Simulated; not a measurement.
# CHAl (triplet): one geometry, many settings at distance Al1–H3 = 1.450 Å

Aim: run CHAl (triplet) at one geometry under a spread of methods and options, and see what each costs and gives.

Computed with an electronic-structure code, Gaussian basis. Level: the settings change from run to run.

16 further runs of the same task are left out: 1 for a known fault of the program, 14 that didn't finish, 1 set aside as unsound or not needed.

## (1) What is computed

The geometry derives from a PBE0/def2-TZVP stationary point (not a proven minimum). One bond is set to the value named and the two fragments are kept rigid.

3 atoms, charge 0, spin multiplicity 3.

Atoms are counted from 1 here; the program's logs count them from 0.

Bond lengths: Al1–C2 1.916 Å, Al1–H3 1.450 Å. Angles: C2–Al1–H3 180.0°.

## (2) CCSD(T) on UHF/6-31G

The input, in.yaml:

```yaml
crystal:
  periodic: [false, false, false]
  atoms:
    - {symbol: Al, position_ang: [0.000000, 0.000000, 0.155400]}
    - {symbol: C, position_ang: [0.000000, 0.000000, -1.760800]}
    - {symbol: H, position_ang: [0.000000, 0.000000, 1.605400]}
basis:
  gaussian: {orbitals: 6-31G}
magnetization: {spin_polarized: true, initial_magnetization: 2}
correlation: {method: ccsd_t, electrons: valence}
scf: {lower_state_search: off}
```

Launch:

```console
$ dft run in.yaml --threads 1 --pin off --events-out ev --progress --plain --max-ram 2393MiB
```

Standard output:

```text
Functional definition: HF
  name "HF"
  cite "Fock, Z. Phys. 61, 126 (1930) doi:10.1007/BF01340294"
  parent pbe
  exchange = exact_x
  correlation = 0
these checks for a lower state are left out or cut short: stability, starts, cluster_reference, orbital_swaps, neighbouring_geometries, increment
297 factors; integrals over basis functions are off by at most 1.2e-4 eV
mean field evaluation 1: about -7621.3666 eV, gradient 1.0e1 eV
mean field evaluation 2: about -7621.3687 eV, gradient 1.0e1 eV
mean field evaluation 4: about -7622.2012 eV, gradient 1.1e0 eV
mean field evaluation 8: about -7622.2167 eV, gradient 8.8e-3 eV
mean field -7622.21668048 eV, -280.1112964835 hartree, gradient 8.6e-6 eV, S^2 2.013901; 0 other end points of the search recorded, 0 dependent functions left out
6 core orbitals not correlated: weight in the atoms' cores, before any rotation towards them, 1.000 or more for the frozen orbitals, at most 0.000 for the correlated occupied ones
reference -7622.21668048 eV, -280.1112964835 hartree; 5, 3 occupied and 13, 15 virtual orbitals, 297 factors
second order -2.46137618 eV of doubles, -0.00000000 eV of singles
cycle   1  -2.77892398 eV  change   -3.2e-1 eV  update   9.7e-2
cycle   2  -3.00786616 eV  change   -2.3e-1 eV  update   4.4e-2
cycle   3  -3.10210576 eV  change   -9.4e-2 eV  update   2.7e-2
cycle   4  -3.10027929 eV  change    1.8e-3 eV  update   9.9e-3
cycle   5  -3.10142913 eV  change   -1.1e-3 eV  update   4.2e-3
cycle   6  -3.10381206 eV  change   -2.4e-3 eV  update   2.4e-3
cycle   7  -3.10346186 eV  change    3.5e-4 eV  update   1.1e-3
cycle   8  -3.10372145 eV  change   -2.6e-4 eV  update   5.5e-4
cycle   9  -3.10410739 eV  change   -3.9e-4 eV  update   3.2e-4
cycle  10  -3.10393147 eV  change    1.8e-4 eV  update   1.7e-4
cycle  11  -3.10398503 eV  change   -5.4e-5 eV  update   9.1e-5
cycle  12  -3.10397216 eV  change    1.3e-5 eV  update   3.9e-5
cycle  13  -3.10398552 eV  change   -1.3e-5 eV  update   1.9e-5
cycle  14  -3.10397804 eV  change    7.5e-6 eV  update   9.7e-6
perturbative correction -0.14288458 eV, -0.0052509116 hartree
Total energy: -7625.46354310 eV, -280.2306164842 hartree
Checks for a lower state left out: stability, starts, cluster_reference, orbital_swaps, neighbouring_geometries, increment
```

Run time: 0.3 s. Hardware: 1 thread of Arm Neoverse V1, shared host.

From the report: ⟨S²⟩ of the determinant 2.014 (pure triplet: 2.00); correlation -3.2469 eV; T1 0.046; largest double amplitude 0.08.

## (3) CASCI(2,8)/6-31G

The input, in.yaml:

```yaml
crystal:
  periodic: [false, false, false]
  atoms:
    - {symbol: Al, position_ang: [0.000000, 0.000000, 0.155400]}
    - {symbol: C, position_ang: [0.000000, 0.000000, -1.760800]}
    - {symbol: H, position_ang: [0.000000, 0.000000, 1.605400]}
basis:
  gaussian: {orbitals: 6-31G}
magnetization: {spin_polarized: false, initial_magnetization: 2}
correlation: {active_space: {window: {electrons: 2, orbitals: 8}, fixed_orbitals: true}}
output: {forces: true}
```

Same command.

Standard output:

```text
Functional definition: HF
  name "HF"
  cite "Fock, Z. Phys. 61, 126 (1930) doi:10.1007/BF01340294"
  parent pbe
  exchange = exact_x
  correlation = 0
297 factors; integrals over basis functions are off by at most 1.2e-4 eV
mean field evaluation 1: about -7621.5912 eV, gradient 1.1e1 eV
mean field evaluation 2: about -7621.5932 eV, gradient 1.1e1 eV
mean field evaluation 4: about -7622.1239 eV, gradient 3.4e0 eV
mean field evaluation 8: about -7622.1732 eV, gradient 1.2e-1 eV
mean field evaluation 16: about -7621.5015 eV, gradient 1.9e-1 eV
mean field evaluation 32: about -7622.1688 eV, gradient 7.3e-1 eV
mean field -7622.17350729 eV, -280.1097098983 hartree, gradient 3.9e-6 eV, S^2 2.000000; 7 other end points of the search recorded, 0 dependent functions left out
reference -7622.17350729 eV, -280.1097098983 hartree; 11, 9 occupied and 13, 15 virtual orbitals, 297 factors
state -7622.30361487 eV, -280.1144912636 hartree
the calculation of the forces begins
WARN: the results are in doubt because the space or a class takes a part of the degenerate orbitals at 8.0940 eV
Total energy: -7622.30361487 eV, -280.1144912636 hartree
Atom 0 at     0.000000     0.000000     0.155400 Å, force    -0.000000     0.000000    -2.003429 eV/Å
Atom 1 at     0.000000     0.000000    -1.760800 Å, force     0.000000    -0.000000    -0.616782 eV/Å
Atom 2 at     0.000000     0.000000     1.605400 Å, force     0.000000    -0.000000     2.620211 eV/Å
Dipole moment:    -0.000000    -0.000000     0.884652 e Å
In doubt: the space or a class takes a part of the degenerate orbitals at 8.0940 eV
```

Wall time 0.36 s (1 thread of Arm Neoverse V1, shared host).

From the report: 12 determinants; active occupations 0.99, 0.99, 0.01, 0.01, 0.00, 0.00, 0.00, 0.00. The program marks this result as in doubt; its last lines say why.

## (4) CCSD on ROHF/6-31G

in.yaml, as its differences from that of step 3:

```diff
@@ -9,3 +9,3 @@
 magnetization: {spin_polarized: false, initial_magnetization: 2}
-correlation: {active_space: {window: {electrons: 2, orbitals: 8}, fixed_orbitals: true}}
+correlation: {method: ccsd, electrons: all}
 output: {forces: true}
```

The command is unchanged.

Standard output:

```text
Functional definition: HF
  name "HF"
  cite "Fock, Z. Phys. 61, 126 (1930) doi:10.1007/BF01340294"
  parent pbe
  exchange = exact_x
  correlation = 0
297 factors; integrals over basis functions are off by at most 1.2e-4 eV
mean field evaluation 1: about -7621.5912 eV, gradient 1.1e1 eV
mean field evaluation 2: about -7621.5932 eV, gradient 1.1e1 eV
mean field evaluation 4: about -7622.1239 eV, gradient 3.4e0 eV
mean field evaluation 8: about -7622.1732 eV, gradient 1.2e-1 eV
mean field evaluation 16: about -7622.1665 eV, gradient 5.9e-1 eV
mean field evaluation 32: about -7621.7721 eV, gradient 1.1e0 eV
mean field evaluation 64: about -7622.1735 eV, gradient 3.9e-6 eV
mean field evaluation 96: about -7618.9623 eV, gradient 7.4e-3 eV
mean field evaluation 128: about -7621.5023 eV, gradient 1.1e-2 eV
mean field evaluation 160: about -7619.6122 eV, gradient 7.3e-2 eV
mean field evaluation 192: about -7622.0958 eV, gradient 1.9e0 eV
mean field evaluation 224: about -7618.1604 eV, gradient 3.4e0 eV
mean field evaluation 256: about -7617.1604 eV, gradient 7.4e-2 eV
mean field evaluation 288: about -7618.9623 eV, gradient 1.4e-3 eV
mean field evaluation 320: about -7618.9623 eV, gradient 1.5e-3 eV
mean field -7622.17350729 eV, -280.1097098983 hartree, gradient 3.9e-6 eV, S^2 2.000000; 9 other end points of the search recorded, 0 dependent functions left out
mean field evaluation 352: about -7621.7964 eV, gradient 3.4e0 eV
mean field evaluation 384: about -7622.5673 eV, gradient 4.1e-1 eV
mean field evaluation 416: about -7622.5731 eV, gradient 1.8e-6 eV
mean field evaluation 448: about -7622.0559 eV, gradient 3.1e0 eV
mean field evaluation 480: about -7622.5882 eV, gradient 1.0e-1 eV
mean field evaluation 512: about -7621.3388 eV, gradient 4.0e0 eV
determinant -7622.17350729 eV, -280.1097098983 hartree, with singles and doubles -7625.43678034 eV, -280.2296329708 hartree
determinant -7621.50230721 eV, -280.0850437502 hartree, with singles and doubles -7625.21990555 eV, -280.2216629694 hartree
determinant -7619.61228448 eV, -280.0155866961 hartree, with singles and doubles -7622.34736034 eV, -280.1160988800 hartree
determinant -7618.96228444 eV, -279.9916996351 hartree, with singles and doubles -7621.95348045 eV, -280.1016240609 hartree
determinant -7622.17350729 eV, -280.1097098983 hartree, with singles and doubles -7625.43804372 eV, -280.2296793992 hartree
determinant -7621.50230721 eV, -280.0850437502 hartree, with singles and doubles -7625.22375075 eV, -280.2218042778 hartree
determinant -7621.34092128 eV, -280.0791129267 hartree, with singles and doubles -7625.22214308 eV, -280.2217451970 hartree
determinant -7621.34092128 eV, -280.0791129267 hartree, with singles and doubles -7625.22713449 eV, -280.2219286281 hartree
unrestricted determinant -7622.57305577 eV, -280.1243930341 hartree, S^2 2.7275
reference -7622.17350729 eV, -280.1097098983 hartree; 11, 9 occupied and 13, 15 virtual orbitals, 297 factors
second order -2.61847110 eV of doubles, -0.02506953 eV of singles
cycle   1  -3.26453725 eV  change   -8.3e-7 eV  update   3.8e-6
cycle   2  -3.26454081 eV  change   -3.6e-6 eV  update   2.8e-6
cycle   3  -3.26454176 eV  change   -9.5e-7 eV  update   1.8e-6
cycle   4  -3.26454091 eV  change    8.4e-7 eV  update   8.8e-7
cycle   5  -3.26454061 eV  change    3.0e-7 eV  update   5.0e-7
cycle   6  -3.26454068 eV  change   -6.8e-8 eV  update   2.9e-7
the calculation of the forces begins
Total energy: -7625.43804797 eV, -280.2296795554 hartree
Atom 0 at     0.000000     0.000000     0.155400 Å, force    -0.000000     0.000000    -1.720667 eV/Å
Atom 1 at     0.000000     0.000000    -1.760800 Å, force     0.000000    -0.000000    -1.339273 eV/Å
Atom 2 at     0.000000     0.000000     1.605400 Å, force     0.000000    -0.000000     3.059940 eV/Å
Dipole moment:     0.000000     0.000000     0.676310 e Å
```

Wall time 2.8 s (1 thread of Arm Neoverse V1, shared host).

From the report: correlation -3.2645 eV; T1 0.027; largest double amplitude 0.08.

## (5) BCCD on ROHF/STO-3G

in.yaml, as its differences from that of step 4:

```diff
@@ -7,5 +7,5 @@
 basis:
-  gaussian: {orbitals: 6-31G}
+  gaussian: {orbitals: STO-3G}
 magnetization: {spin_polarized: false, initial_magnetization: 2}
-correlation: {method: ccsd, electrons: all}
-output: {forces: true}
+correlation: {method: bccd, electrons: valence, diis_vectors: 2}
+scf: {lower_state_search: off}
```

The command is unchanged.

Standard output:

```text
Functional definition: HF
  name "HF"
  cite "Fock, Z. Phys. 61, 126 (1930) doi:10.1007/BF01340294"
  parent pbe
  exchange = exact_x
  correlation = 0
these checks for a lower state are left out or cut short: stability, starts, cluster_reference, orbital_swaps, neighbouring_geometries, increment
168 factors; integrals over basis functions are off by at most 2.6e-5 eV
mean field evaluation 1: about -7529.2104 eV, gradient 1.7e1 eV
mean field evaluation 2: about -7529.2155 eV, gradient 1.7e1 eV
mean field evaluation 4: about -7530.4378 eV, gradient 4.4e0 eV
mean field evaluation 8: about -7530.6013 eV, gradient 3.2e-2 eV
mean field -7530.60071770 eV, -276.7444719508 hartree, gradient 7.3e-6 eV, S^2 2.000000; 0 other end points of the search recorded, 0 dependent functions left out
6 core orbitals not correlated: weight in the atoms' cores, before any rotation towards them, 0.999 or more for the frozen orbitals, at most 0.001 for the correlated occupied ones
reference -7530.60071770 eV, -276.7444719508 hartree; 5, 3 occupied and 4, 6 virtual orbitals, 168 factors
second order -1.40974643 eV of doubles, -0.02983078 eV of singles
cycle   1  -1.83457010 eV  change   -3.9e-1 eV  update   9.2e-2
cycle   2  -2.08366251 eV  change   -2.5e-1 eV  update   4.6e-2
cycle   3  -2.15623564 eV  change   -7.3e-2 eV  update   3.0e-2
cycle   4  -2.15882525 eV  change   -2.6e-3 eV  update   1.5e-2
cycle   5  -2.14844342 eV  change    1.0e-2 eV  update   9.1e-3
cycle   6  -2.14618541 eV  change    2.3e-3 eV  update   3.8e-3
cycle   7  -2.14120010 eV  change    5.0e-3 eV  update   2.1e-3
cycle   8  -2.14036188 eV  change    8.4e-4 eV  update   1.2e-3
cycle   9  -2.13996408 eV  change    4.0e-4 eV  update   6.5e-4
cycle  10  -2.14006465 eV  change   -1.0e-4 eV  update   4.7e-4
cycle  11  -2.13992054 eV  change    1.4e-4 eV  update   2.4e-4
cycle  12  -2.14005043 eV  change   -1.3e-4 eV  update   1.5e-4
cycle  13  -2.14005993 eV  change   -9.5e-6 eV  update   9.8e-5
cycle  14  -2.14012020 eV  change   -6.0e-5 eV  update   5.5e-5
cycle  15  -2.14012135 eV  change   -1.1e-6 eV  update   3.9e-5
cycle  16  -2.14015130 eV  change   -3.0e-5 eV  update   2.4e-5
cycle  17  -2.14014636 eV  change    4.9e-6 eV  update   1.4e-5
cycle  18  -2.14015248 eV  change   -6.1e-6 eV  update   9.4e-6
cycle  19  -2.14014785 eV  change    4.6e-6 eV  update   5.7e-6
Total energy: -7532.74086554 eV, -276.8231209335 hartree
Checks for a lower state left out: stability, starts, cluster_reference, orbital_swaps, neighbouring_geometries, increment
```

It took 0.21 s on 1 thread of Arm Neoverse V1, shared host.

From the report: correlation -2.1401 eV; largest double amplitude 0.11.

## (6) NEVPT2(2,7)/6-31G

The input, in.yaml:

```yaml
crystal:
  periodic: [false, false, false]
  atoms:
    - {symbol: Al, position_ang: [0.000000, 0.000000, 0.155400]}
    - {symbol: C, position_ang: [0.000000, 0.000000, -1.760800]}
    - {symbol: H, position_ang: [0.000000, 0.000000, 1.605400]}
basis:
  gaussian: {orbitals: 6-31G}
magnetization: {spin_polarized: false, initial_magnetization: 2}
correlation: {method: sc_nevpt2, electrons: all, active_space: {window: {electrons: 2, orbitals: 7}, states: [{multiplicity: 3, weights: [1, 0.5, 1, 1]}], root: 1}}
output: {forces: true}
```

The command is unchanged.

Standard output:

```text
Functional definition: HF
  name "HF"
  cite "Fock, Z. Phys. 61, 126 (1930) doi:10.1007/BF01340294"
  parent pbe
  exchange = exact_x
  correlation = 0
499 factors; integrals over basis functions are off by at most 2.0e-7 eV
mean field evaluation 1: about -7621.5909 eV, gradient 1.1e1 eV
mean field evaluation 2: about -7621.5932 eV, gradient 1.1e1 eV
mean field evaluation 4: about -7622.1240 eV, gradient 3.4e0 eV
mean field evaluation 8: about -7622.1733 eV, gradient 1.2e-1 eV
mean field evaluation 16: about -7621.5017 eV, gradient 1.9e-1 eV
mean field evaluation 32: about -7622.1689 eV, gradient 7.3e-1 eV
mean field -7622.17363787 eV, -280.1097146968 hartree, gradient 4.2e-6 eV, S^2 2.000000; 7 other end points of the search recorded, 0 dependent functions left out
reference -7622.17363787 eV, -280.1097146968 hartree; 11, 9 occupied and 13, 15 virtual orbitals, 499 factors
state -7622.40846350 eV, -280.1183443797 hartree
state -7619.65706004 eV, -280.0172321675 hartree
state -7619.65705822 eV, -280.0172321003 hartree
state -7619.54959770 eV, -280.0132829992 hartree
state -7622.40846350 eV, -280.1183443797 hartree; corrected -7624.68269742 eV, -280.2019209347 hartree
state -7619.65706004 eV, -280.0172321675 hartree; corrected -7621.52619440 eV, -280.0859215883 hartree
state -7619.65705822 eV, -280.0172321003 hartree; corrected -7621.52619257 eV, -280.0859215211 hartree
state -7619.54959770 eV, -280.0132829992 hartree; corrected -7621.42619065 eV, -280.0822465183 hartree
an earlier search ended where averaged states of different weights were degenerate, so these states were given the mean of their weights and the orbitals were optimised with it
WARN: 1 active orbitals are nearly empty or full. The corrections depend on them more than the energy does, and are more stable in an active space without them
the calculation of the forces begins
Total energy: -7621.52619440 eV, -280.0859215883 hartree
Atom 0 at     0.000000     0.000000     0.155400 Å, force     0.000000     0.000000     2.206201 eV/Å
Atom 1 at     0.000000     0.000000    -1.760800 Å, force    -0.000000    -0.000000    -4.694378 eV/Å
Atom 2 at     0.000000     0.000000     1.605400 Å, force    -0.000000    -0.000000     2.488176 eV/Å
Dipole moment:    -0.000000    -0.000000     0.168024 e Å
```

Wall time 2.6 s (1 thread of Arm Neoverse V1, shared host).

From the report: 49 determinants; active occupations (of the averaged states) 0.63, 0.63, 0.37, 0.37, 0.00, 0.00, 0.00. 

## (7) CASCI(6,5)/6-31G

The input, in.yaml:

```yaml
crystal:
  periodic: [false, false, false]
  atoms:
    - {symbol: Al, position_ang: [0.000000, 0.000000, 0.155400]}
    - {symbol: C, position_ang: [0.000000, 0.000000, -1.760800]}
    - {symbol: H, position_ang: [0.000000, 0.000000, 1.605400]}
basis:
  gaussian: {orbitals: 6-31G}
magnetization: {spin_polarized: false, initial_magnetization: 2}
correlation: {active_space: {window: {electrons: 6, orbitals: 5}, fixed_orbitals: true, states: [{multiplicity: 3, weights: [0.5, 1, 1, 1]}, {multiplicity: 5, weights: [1]}]}}
output: {forces: true}
```

The command is unchanged.

Standard output:

```text
Functional definition: HF
  name "HF"
  cite "Fock, Z. Phys. 61, 126 (1930) doi:10.1007/BF01340294"
  parent pbe
  exchange = exact_x
  correlation = 0
499 factors; integrals over basis functions are off by at most 2.0e-7 eV
mean field evaluation 1: about -7621.5909 eV, gradient 1.1e1 eV
mean field evaluation 2: about -7621.5932 eV, gradient 1.1e1 eV
mean field evaluation 4: about -7622.1240 eV, gradient 3.4e0 eV
mean field evaluation 8: about -7622.1733 eV, gradient 1.2e-1 eV
mean field evaluation 16: about -7621.5017 eV, gradient 1.9e-1 eV
mean field evaluation 32: about -7622.1689 eV, gradient 7.3e-1 eV
mean field -7622.17363787 eV, -280.1097146968 hartree, gradient 4.2e-6 eV, S^2 2.000000; 7 other end points of the search recorded, 0 dependent functions left out
reference -7622.17363787 eV, -280.1097146968 hartree; 11, 9 occupied and 13, 15 virtual orbitals, 499 factors
state -7622.21257938 eV, -280.1111457708 hartree
state -7621.61149806 eV, -280.0890564397 hartree
state -7621.04258941 eV, -280.0681494326 hartree
state -7618.46600941 eV, -279.9734618641 hartree
state -7619.74383248 eV, -280.0204209958 hartree
the calculation of the forces begins
WARN: the results are in doubt because the space or a class takes a part of the degenerate orbitals at 2.2292 eV
Total energy: -7620.43782645 eV, -280.0459248039 hartree
Atom 0 at     0.000000     0.000000     0.155400 Å, force     0.000000    -0.000000    -2.361565 eV/Å
Atom 1 at     0.000000     0.000000    -1.760800 Å, force    -0.000000     0.000000     0.281887 eV/Å
Atom 2 at     0.000000     0.000000     1.605400 Å, force    -0.000000     0.000000     2.079678 eV/Å
Dipole moment:    -0.000000     0.000000     0.463460 e Å
In doubt: the space or a class takes a part of the degenerate orbitals at 2.2292 eV
```

It took 0.54 s on 1 thread of Arm Neoverse V1, shared host.

From the report: 24 determinants; active occupations (of the averaged states) 2.00, 1.30, 1.20, 1.03, 0.47. The program marks this result as in doubt; its last lines say why.

## (8) HF/6-31++G**

The input, in.yaml:

```yaml
crystal:
  periodic: [false, false, false]
  atoms:
    - {symbol: Al, position_ang: [0.000000, 0.000000, 0.155400]}
    - {symbol: C, position_ang: [0.000000, 0.000000, -1.760800]}
    - {symbol: H, position_ang: [0.000000, 0.000000, 1.605400]}
basis:
  gaussian: {orbitals: "6-31++G**"}
magnetization: {spin_polarized: false, initial_magnetization: 2}
hamiltonian: {xc: hf}
output: {forces: true, orbitals: {seedname: orbitals}}
```

The command is unchanged.

Standard output:

```text
Functional definition: HF
  name "HF"
  cite "Fock, Z. Phys. 61, 126 (1930) doi:10.1007/BF01340294"
  parent pbe
  exchange = exact_x
  correlation = 0
405 factors; integrals over basis functions are off by at most 1.0e-3 eV
mean field evaluation 1: about -7622.1992 eV, gradient 1.5e1 eV
mean field evaluation 2: about -7622.2137 eV, gradient 1.5e1 eV
mean field evaluation 4: about -7623.1565 eV, gradient 4.1e0 eV
mean field evaluation 8: about -7623.2237 eV, gradient 4.0e-1 eV
mean field evaluation 16: about -7584.7184 eV, gradient 1.1e2 eV
mean field evaluation 32: about -7622.3059 eV, gradient 3.4e0 eV
mean field evaluation 64: about -7622.3996 eV, gradient 7.7e-1 eV
mean field -7623.22535979 eV, -280.1483647644 hartree, gradient 3.4e-5 eV, S^2 2.000000; 4 other end points of the search recorded, 0 dependent functions left out
the calculation of the forces begins
reference -7623.22535979 eV, -280.1483647644 hartree; 11, 9 occupied and 37, 39 virtual orbitals, 405 factors
Total energy: -7623.22535979 eV, -280.1483647644 hartree
Atom 0 at     0.000000     0.000000     0.155400 Å, force     0.000000     0.000000    -2.753493 eV/Å
Atom 1 at     0.000000     0.000000    -1.760800 Å, force    -0.000000    -0.000000     0.267459 eV/Å
Atom 2 at     0.000000     0.000000     1.605400 Å, force     0.000000     0.000000     2.486034 eV/Å
Dipole moment:     0.000000    -0.000000     1.091637 e Å
```

Wall time 0.66 s (1 thread of Arm Neoverse V1, shared host).

(Part 1 of 2 ends here.)
